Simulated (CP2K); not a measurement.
# C3H8 (propane) at PM3

Aim: the energy change on altering one bond length of C3H8 (propane) at PM3, from 2 runs. 

The calculation is run with CP2K 2026.2.

1 further run of the same task is left out (it didn't finish).

**The experiment to reproduce.**

From NIST CCCBDB, for the gas: dipole moment 0.08 D.

The results are compared with them further down.

### 1 The structure to begin with

C3H8: 11 atoms, total charge 0, spin state singlet. SMILES: `CCC`. The coordinates come from a PBE0-D4/def2-TZVP relaxation.

Bond lengths: C1–C2 1.519 Å, C2–C3 1.519 Å, C1–H4 1.094 Å, C1–H5 1.094 Å, C1–H6 1.093 Å, C2–H7 1.095 Å, C2–H8 1.095 Å, C3–H9 1.093 Å, C3–H10 1.094 Å, C3–H11 1.094 Å. Some angles: C1–C2–C3 112.7°, C1–C2–H7 109.5°, C1–C2–H8 109.5°, C3–C2–H7 109.5°, C3–C2–H8 109.5°, C2–C1–H4 111.1°, C2–C1–H5 111.1°, C2–C1–H6 111.7°, C2–C3–H9 111.7°, C2–C3–H10 111.0°.

### 2 A single-point energy at PM3

molecule.xyz reads:

```xyz
11

C     -0.832500     0.724300    -0.658500
C     -0.124000     0.185100     0.572600
C      0.924300    -0.861400     0.234500
H     -1.340400    -0.077400    -1.202300
H     -0.122300     1.189000    -1.348600
H     -1.581700     1.475200    -0.396800
H      0.347000     1.012100     1.114700
H     -0.861000    -0.244700     1.259400
H      1.423000    -1.237800     1.130800
H      1.692700    -0.448800    -0.425700
H      0.475000    -1.715700    -0.280200
```

calc.inp reads:

```
&GLOBAL
 PROJECT_NAME calc
 RUN_TYPE ENERGY
 PRINT_LEVEL MEDIUM
&END

&FORCE_EVAL
 METHOD Quickstep
 &DFT
  CHARGE 0
  MULTIPLICITY 1
  &QS
   METHOD PM3
   EPS_DEFAULT 1.0E-10
   &SE
    &COULOMB
     CUTOFF [angstrom] 50
     RC_RANGE [angstrom] 0
    &END
    &EXCHANGE
     CUTOFF [angstrom] 50
     RC_RANGE [angstrom] 0
    &END
   &END
  &END
  &POISSON
   PERIODIC NONE
   POISSON_SOLVER ANALYTIC
  &END
  &SCF
   SCF_GUESS ATOMIC
   EPS_SCF 1.0E-07
   MAX_SCF 100
   ADDED_MOS 2
   &DIAGONALIZATION
    ALGORITHM STANDARD
   &END
   &MIXING
    METHOD DIRECT_P_MIXING
    ALPHA 0.4
   &END
  &END
  &PRINT
   &MOMENTS
    PERIODIC F
    REFERENCE COM
    MAX_MOMENT 1
   &END
   &MO ON
    ENERGIES T
    OCCUPATION_NUMBERS T
    NDIGITS 6
    &EACH
     QS_SCF 0
    &END
    ADD_LAST NUMERIC
   &END
   &HIRSHFELD OFF
   &END
  &END
 &END
 &SUBSYS
  &CELL
   ABC [angstrom] 19.3 19.2 18.6
   PERIODIC NONE
  &END
  &TOPOLOGY
   COORD_FILE_NAME molecule.xyz
   COORD_FILE_FORMAT XYZ
   &CENTER_COORDINATES
   &END
  &END
 &END
&END
```

The run is started by

```console
OMP_NUM_THREADS=1 cp2k.psmp -i calc.inp > calc.out 2>&1
```

Log, shortened:

```text
CP2K| version string:                                       CP2K version 2026.2
[...]
 GLOBAL| Method name                                                        CP2K
[...]
 GLOBAL| Run type                                                         ENERGY
[...]
                             - Atoms:                                         11
[...]
                             - Spherical basis functions:                     20
[...]
 Number of electrons:                                                         20
[...]
     1 P_Mix/Diag. 0.40E+00    0.0     0.71938033       -11.4564761945 -1.15E+01
[...]
    15 DIIS/Diag.  0.11E-06    0.0     0.00000004       -17.6248391580 -2.27E-13
  *** SCF run converged in    15 steps ***
  Core-core repulsion energy [eV]:                           1137.79536205940803
  Core Hamiltonian energy [eV]:                              -692.32494232025033
  Two-electron integral energy [eV]:                        -1850.13336695298108
  Electronic energy [eV]:                                   -1617.39162579674075
  Total energy [eV]:                                         -479.59626373733289
  Atomic reference energy [eV]:                               478.58264359959446
  Heat of formation [kcal/mol]:                               -23.37463752166027
[...]
 SE_DIPOLE| Moment [Debye]          0.00088245      -0.00134033      -0.00405408
 SE_DIPOLE| Derivative [a.u.]       0.00000000       0.00000000       0.00000000
 ENERGY| Total FORCE_EVAL ( QS ) energy [hartree]            -17.624839157960693
[...]
```

Wall time 0.99 s (1 thread of Intel Xeon Platinum 8259CL at 2.50GHz (Skylake/Cascade Lake), shared host); peak memory 0.19 GiB.

### 3 The distorted shape at the same level

molecule.xyz reads:

```xyz
11

C     -0.233118     0.123558    -0.867868
C      0.475382    -0.415642     0.363232
C      1.523682    -1.462142     0.025132
H     -0.741018    -0.678142    -1.411668
H      0.477082     0.588258    -1.557968
H     -1.581700     1.475200    -0.396800
H      0.946382     0.411358     0.905332
H     -0.261618    -0.845442     1.050032
H      2.022382    -1.838542     0.921432
H      2.292082    -1.049542    -0.635068
H      1.074382    -2.316442    -0.489568
```

gas.inp reads:

```
&FORCE_EVAL
  METHOD QS
  &DFT
    &QS
      METHOD PM3
      EPS_DEFAULT 1.0E-10
      &SE
        &COULOMB
          CUTOFF [angstrom] 50
          RC_RANGE [angstrom] 0
        &END COULOMB
        &EXCHANGE
          CUTOFF [angstrom] 50
          RC_RANGE [angstrom] 0
        &END EXCHANGE
      &END SE
    &END QS
    &POISSON
      PERIODIC NONE
      POISSON_SOLVER ANALYTIC
    &END POISSON
    &SCF
      SCF_GUESS ATOMIC
      EPS_SCF 1.0E-07
      MAX_SCF 100
      ADDED_MOS 2
      &DIAGONALIZATION
        ALGORITHM STANDARD
      &END DIAGONALIZATION
      &MIXING
        METHOD DIRECT_P_MIXING
        ALPHA 0.4
      &END MIXING
    &END SCF
    &PRINT
      &MOMENTS
        PERIODIC F
        REFERENCE COM
        MAX_MOMENT 1
      &END MOMENTS
      &MO ON
        ENERGIES T
        OCCUPATION_NUMBERS T
        NDIGITS 6
        &EACH
          QS_SCF 0
        &END EACH
        ADD_LAST NUMERIC
      &END MO
      &HIRSHFELD OFF
      &END HIRSHFELD
    &END PRINT
  &END DFT
  &SUBSYS
    &CELL
      ABC 19.9 19.8 18.6
      PERIODIC NONE
    &END CELL
    &TOPOLOGY
      COORD_FILE_NAME molecule.xyz
      COORD_FILE_FORMAT XYZ
      &CENTER_COORDINATES
      &END CENTER_COORDINATES
    &END TOPOLOGY
  &END SUBSYS
&END FORCE_EVAL

&GLOBAL
  PROJECT_NAME gas
  RUN_TYPE ENERGY
  PRINT_LEVEL MEDIUM
&END GLOBAL
```

The run is started by

```console
OMP_NUM_THREADS=1 cp2k.psmp gas.inp > gas.out
```

Log, shortened:

```text
CP2K| version string:                                       CP2K version 2026.2
[...]
 GLOBAL| Method name                                                        CP2K
[...]
 GLOBAL| Run type                                                         ENERGY
[...]
                             - Atoms:                                         11
[...]
                             - Spherical basis functions:                     20
[...]
 Number of electrons:                                                         20
[...]
     1 P_Mix/Diag. 0.40E+00    0.0     0.71681840       -11.5861522765 -1.16E+01
[...]
    19 DIIS/Diag.  0.39E-07    0.0     0.00000006       -17.4750668258 -9.59E-14
  *** SCF run converged in    19 steps ***
  Core-core repulsion energy [eV]:                           1108.19719725014238
  Core Hamiltonian energy [eV]:                              -686.01461583584842
  Two-electron integral energy [eV]:                        -1795.40666545870477
  Electronic energy [eV]:                                   -1583.71794856520069
  Total energy [eV]:                                         -475.52075131505836
  Atomic reference energy [eV]:                               478.58264359959446
  Heat of formation [kcal/mol]:                                70.60891907799940
[...]
 SE_DIPOLE| Moment [Debye]         -0.41872146       0.41034389       0.06621820
 SE_DIPOLE| Derivative [a.u.]       0.00000000       0.00000000       0.00000000
 ENERGY| Total FORCE_EVAL ( QS ) energy [hartree]            -17.475066825772135
[...]
```

Run time: 0.99 s. Hardware: 1 thread of Intel Xeon Platinum 8259CL at 2.50GHz (Skylake/Cascade Lake), shared host; peak memory 0.19 GiB.

### 4 Summary of results

At PM3:

| quantity | value |
| --- | --- |
| first shape: total energy | -17.62484 Eh |
| first shape: dipole moment | 0.00 D |
| first shape: HOMO energy | -11.56 eV |
| first shape: LUMO energy | 3.68 eV |
| first shape: HOMO–LUMO gap | 15.24 eV |
| first shape: heat of formation | -23.4 kcal/mol |
| distorted shape: total energy | -17.47507 Eh |
| distorted shape: dipole moment | 0.59 D |
| distorted shape: HOMO energy | -10.02 eV |
| distorted shape: LUMO energy | 0.03 eV |
| distorted shape: HOMO–LUMO gap | 10.05 eV |
| distorted shape: heat of formation | 70.6 kcal/mol |
| energy change with the C1–H6 bond stretched from 1.093 to 1.967 Å | 4.076 eV |

One bond (distorted shape) is far stretched, which a spin-restricted single reference describes badly. With the C1–H6 bond stretched from 1.093 to 1.967 Å the energy rises by 4.08 eV (393 kJ/mol). The first shape isn't relaxed at this level, so the change isn't measured from a minimum. A restricted reference can't describe the breaking bond well at this length. The measured dipole moment is 0.08 D (NIST CCCBDB); the computed value is 0.08 D (95 %) too low.
